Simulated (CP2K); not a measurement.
# CH6N2 (SMILES CNN): a chain of runs

Wanted: a structure relaxation (MNDO), then the harmonic vibrations of CH6N2. 

The results are computed with CP2K 2026.2.

1 further run of the same task is left out (set aside as unsound or not needed).

**Experimental background.**

CRC Handbook of Chemistry and Physics quotes, for the gas at 298.15 K: heat of formation 22.6 kcal/mol.

The results are compared with them further down.

### Step 1. Starting point

CH6N2: 9 atoms, total charge 0, spin state singlet. As SMILES, `CNN`. All atoms were displaced at random from a relaxed shape. The run starts from this shape.

Bond lengths: C1–N2 1.427 Å, N2–N3 1.425 Å, C1–H4 1.088 Å, C1–H5 1.063 Å, C1–H6 1.151 Å, N2–H7 0.996 Å, N3–H8 1.062 Å, N3–H9 1.046 Å. Some angles: C1–N2–N3 109.3°, C1–N2–H7 109.9°, N3–N2–H7 110.9°, N2–C1–H4 114.7°, N2–C1–H5 111.7°, N2–C1–H6 109.1°, N2–N3–H8 112.5°, N2–N3–H9 110.6°, H4–C1–H5 107.2°, H4–C1–H6 105.5°.

### Step 2. A geometry optimisation at MNDO (run 1)

run.inp reads:

```
&GLOBAL
  PROJECT_NAME run
  RUN_TYPE GEO_OPT
  PRINT_LEVEL LOW
&END GLOBAL

&FORCE_EVAL
  METHOD QUICKSTEP
  &DFT
    ! Quickstep
    &QS
      METHOD MNDO
      EPS_DEFAULT 1.0E-10
      &SE
        &COULOMB
          CUTOFF [angstrom] 50
          RC_RANGE [angstrom] 0
        &END COULOMB
        &EXCHANGE
          CUTOFF [angstrom] 50
          RC_RANGE [angstrom] 0
        &END EXCHANGE
      &END SE
    &END QS
    ! cluster boundary conditions
    &POISSON
      PERIODIC NONE
      POISSON_SOLVER ANALYTIC
    &END POISSON
    ! self-consistent field
    &SCF
      SCF_GUESS ATOMIC
      EPS_SCF 1.0E-07
      MAX_SCF 150
      ADDED_MOS 4
      &DIAGONALIZATION
        ALGORITHM STANDARD
      &END DIAGONALIZATION
      &MIXING
        METHOD DIRECT_P_MIXING
        ALPHA 0.4
      &END MIXING
    &END SCF
    ! extra output
    &PRINT
      &MOMENTS
        PERIODIC F
        REFERENCE COM
        MAX_MOMENT 1
      &END MOMENTS
      &MULLIKEN OFF
      &END MULLIKEN
      &HIRSHFELD OFF
      &END HIRSHFELD
    &END PRINT
  &END DFT
  &SUBSYS
    ! box in angstrom
    &CELL
      ABC 14.6 15.3 14.6
      PERIODIC NONE
    &END CELL
    &COORD
      C     -0.601802     0.787721    -0.436653
      N      0.641887     0.218106    -0.031047
      N      0.396878    -0.832198     0.899895
      H     -1.308945     0.078853    -0.863300
      H     -0.464823     1.563220    -1.150315
      H     -1.129806     1.232730     0.484449
      H      1.135392    -0.120058    -0.827307
      H      0.189524    -1.758118     0.422820
      H      1.246176    -1.013623     1.482665
    &END COORD
    &TOPOLOGY
      &CENTER_COORDINATES
      &END CENTER_COORDINATES
    &END TOPOLOGY
  &END SUBSYS
&END FORCE_EVAL

&MOTION
  &GEO_OPT
    OPTIMIZER LBFGS
    MAX_ITER 100
    MAX_FORCE 1.0E-04
    RMS_FORCE 6.7E-05
  &END GEO_OPT
  ! extra output
  &PRINT
    &TRAJECTORY
      &EACH
        GEO_OPT 1
      &END EACH
    &END TRAJECTORY
    &FORCES ON
      &EACH
        GEO_OPT 1
      &END EACH
    &END FORCES
    &RESTART OFF
    &END RESTART
    &RESTART_HISTORY OFF
    &END RESTART_HISTORY
  &END PRINT
&END MOTION
```

Run with:

```sh
$ OMP_NUM_THREADS=1 cp2k.psmp -i run.inp > run.out 2>&1
```

Standard output:

```text
CP2K| version string:                                       CP2K version 2026.2
[...]
 GLOBAL| Method name                                                        CP2K
[...]
 GLOBAL| Run type                                                        GEO_OPT
[...]
                             - Atoms:                                          9
[...]
                             - Spherical basis functions:                     18
[...]
 Number of electrons:                                                         20
[...]
     1 P_Mix/Diag. 0.40E+00    0.0     0.81363097       -16.9608506685 -1.70E+01
[...]
  *** SCF run converged in    17 steps ***
[...]
 ENERGY| Total FORCE_EVAL ( QS ) energy [hartree]            -23.035555757285877
[...]
 OPT| Step number                                                              1
[...]
 OPT| Total energy [hartree]                                      -23.0451432173
[...]
 OPT| Step number                                                             94
[...]
 OPT| Total energy [hartree]                                      -23.0498134942
[...]
 OPT| Step number                                                             95
[...]
 OPT| Total energy [hartree]                                      -23.0498136274
[...]
 ***                    GEOMETRY OPTIMIZATION COMPLETED                      ***
[...]
    10 DIIS/Diag.  0.43E-07    0.0     0.00000004       -23.0498136274 -4.62E-14
  *** SCF run converged in    10 steps ***
  Core-core repulsion energy [eV]:                           1165.13154942345545
  Core Hamiltonian energy [eV]:                              -984.87410105671790
  Two-electron integral energy [eV]:                        -1614.94954961049666
  Electronic energy [eV]:                                   -1792.34887586196623
  Total energy [eV]:                                         -627.21732643851078
  Atomic reference energy [eV]:                               627.83758024840142
  Heat of formation [kcal/mol]:                                14.30339378415771
[...]
 SE_DIPOLE| Moment [Debye]         -0.18239911      -0.03260384       0.16007535
 SE_DIPOLE| Derivative [a.u.]       0.00000000       0.00000000       0.00000000
 ENERGY| Total FORCE_EVAL ( QS ) energy [hartree]            -23.049813627445829
[...]
```

It took 1.8 s on 1 thread of Arm Neoverse V2, shared host.

The path in brief:

```csv
step,energy from the first frame kept (eV),largest force (eV/Å)
1,0.0000,1.0738
5,-0.0416,0.4075
9,-0.0580,0.2410
13,-0.0618,0.0999
17,-0.0687,0.5402
21,-0.0837,0.3483
25,-0.0907,0.3037
29,-0.0996,0.2960
33,-0.1090,0.2240
37,-0.1153,0.2990
41,-0.1176,0.0633
45,-0.1189,0.0468
49,-0.1198,0.0429
53,-0.1213,0.0799
57,-0.1241,0.0806
61,-0.1247,0.0258
65,-0.1251,0.0221
69,-0.1258,0.0277
73,-0.1265,0.0238
77,-0.1268,0.0173
81,-0.1269,0.0084
85,-0.1270,0.0127
89,-0.1270,0.0351
93,-0.1271,0.0079
96,-0.1271,0.0040
```

After the run. Bond lengths: C1–N2 1.480 Å, N2–N3 1.398 Å, C1–H4 1.114 Å, C1–H5 1.114 Å, C1–H6 1.113 Å, N2–H7 1.023 Å, N3–H8 1.021 Å, N3–H9 1.022 Å. Some angles: C1–N2–N3 112.3°, C1–N2–H7 106.5°, N3–N2–H7 107.0°, N2–C1–H4 114.7°, N2–C1–H5 107.8°, N2–C1–H6 110.2°, N2–N3–H8 107.1°, N2–N3–H9 107.2°, H4–C1–H5 107.9°, H4–C1–H6 108.1°.

### Step 3. The harmonic vibrations at MNDO (run 2)

gas.inp reads:

```
&GLOBAL
  PROJECT_NAME gas
  RUN_TYPE VIBRATIONAL_ANALYSIS
  PRINT_LEVEL LOW
&END

&VIBRATIONAL_ANALYSIS
  DX 0.005
  INTENSITIES T
  NPROC_REP 1
  &PRINT
    &PROGRAM_RUN_INFO ON
    &END
  &END
&END

&FORCE_EVAL
  METHOD QUICKSTEP
  &DFT
    CHARGE 0
    MULTIPLICITY 1
    &QS
      METHOD MNDO
      EPS_DEFAULT 1.0E-10
      &SE
        &COULOMB
          CUTOFF [angstrom] 50
          RC_RANGE [angstrom] 0
        &END
        &EXCHANGE
          CUTOFF [angstrom] 50
          RC_RANGE [angstrom] 0
        &END
      &END
    &END
    &POISSON
      PERIODIC NONE
      POISSON_SOLVER ANALYTIC
    &END
    &SCF
      SCF_GUESS ATOMIC
      EPS_SCF 1.0E-08
      MAX_SCF 150
      ADDED_MOS 4
      &DIAGONALIZATION
        ALGORITHM STANDARD
      &END
      &MIXING
        METHOD DIRECT_P_MIXING
        ALPHA 0.4
      &END
    &END
    &PRINT
      &MOMENTS
        PERIODIC F
        REFERENCE COM
        MAX_MOMENT 1
      &END
      &MULLIKEN OFF
      &END
      &HIRSHFELD OFF
      &END
    &END
  &END
  &SUBSYS
    &CELL
      ABC [angstrom] 14.7 15.3 14.7
      PERIODIC NONE
    &END
    &COORD
      C      6.744702     8.590249     6.774144
      N      7.939925     7.734339     6.945504
      N      7.693748     6.638777     7.779041
      H      5.837092     8.055259     6.410853
      H      6.995361     9.381448     6.031352
      H      6.489133     9.090828     7.734325
      H      8.165213     7.361901     6.020056
      H      8.525410     6.046399     7.749700
      H      7.696358     6.984475     8.740658
    &END
    &TOPOLOGY
      &CENTER_COORDINATES
      &END
    &END
  &END
&END
```

Run with:

```sh
$ OMP_NUM_THREADS=1 cp2k.psmp -i gas.inp > gas.out 2>&1
```

Standard output:

```text
CP2K| version string:                                       CP2K version 2026.2
[...]
 GLOBAL| Method name                                                        CP2K
[...]
 GLOBAL| Run type                                           VIBRATIONAL_ANALYSIS
[...]
                             - Atoms:                                          9
[...]
                             - Spherical basis functions:                     18
[...]
  Dipole moment [Debye]
    X=   -0.00026848 Y=    0.00115375 Z=   -0.00128273     Total=     0.00174603
 VIB|
[...]
 VIB|Frequency (cm^-1)  1.4521949230E+02    1.8634477713E+02    4.7560685485E+02
 VIB|IR int (KM/Mole)   1.2735239497E+01    4.4767715093E+01    3.3260655391E+00
[...]
 VIB|Frequency (cm^-1)  3.2329811017E+03    3.2485623467E+03    3.3176274074E+03
 VIB|IR int (KM/Mole)   3.4569087879E+01    1.7732733175E+01    8.0706160373E+00
[...]
 VIB|Frequency (cm^-1)  3.4524015981E+03    3.4703867715E+03    3.5093004076E+03
 VIB|IR int (KM/Mole)   5.5755383287E-01    9.9377698081E-01    2.5419818267E-01
[...]
```

Run time: 1.3 s. Hardware: 1 thread of Arm Neoverse V2, shared host.

### Step 4. Summary of results

| quantity | value |
| --- | --- |
| run 1, MNDO: total energy at the end | -23.04981 Eh |
| run 1, MNDO: dipole moment | 0.24 D |
| run 1, MNDO: heat of formation | 14.3 kcal/mol |
| run 2, MNDO: lowest harmonic wavenumber | 145 cm⁻¹ |
| run 2, MNDO: highest harmonic wavenumber | 3509 cm⁻¹ |
| run 2, MNDO: zero-point energy | 226.3 kJ/mol |

The optimisation (run 1, MNDO) took 95 steps. The measured heat of formation at 298 K is 22.6 kcal/mol (CRC Handbook of Chemistry and Physics); the method is off by -8.3 kcal/mol. All 21 modes (run 2, MNDO) are real, so the shape is a minimum at this level.
